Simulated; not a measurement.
## LiTaO3 (R3c, No. 161)

These are r²SCAN+rVV10 (PAW) values and carry that method's errors.

Settings: plane-wave cutoff 560 eV, 8×8×8 k mesh, Fermi–Dirac smearing 0.01 eV, scalar-relativistic PAW data made under PBE.

Cell (relaxed at this level):

LiTaO3 is modelled in the trigonal space group R3c, hexagonal axes (No. 161), Pearson symbol hR10. Conventional cell: a = b = 5.115 Å, c = 13.759 Å, α = β = 90.00°, γ = 120.00°. Li on 6a sees 3 O at 2.016 Å and 3 O at 2.270 Å. Ta on 6a has 3 O at 1.912 Å and 3 O at 2.064 Å (octahedral). O on 18b sees 1 Ta at 1.912 Å and 1 Ta at 2.064 Å and 1 Li at 2.016 Å and 1 Li at 2.270 Å. (Neighbours: up to the widest gap in distance over summed covalent radii, below 1.35, at either atom; cation-cation and far metal-metal contacts left out.)
(The calculation used a cell of 10 atoms; values per cell refer to that cell.)

For LiTaO3 (R3c, No. 161), the band gap is 4.39 eV (on the SCF k mesh).

Measured, for comparison: band gap 3.93 eV (temperature not stated, not corrected to a static lattice, experimental column, as cited; as tabulated in Simsek et al. (2012), arXiv:1204.4024).

Spin–orbit coupling is not included.

Computed values are for the static lattice.

The program is a code for electronic structure.
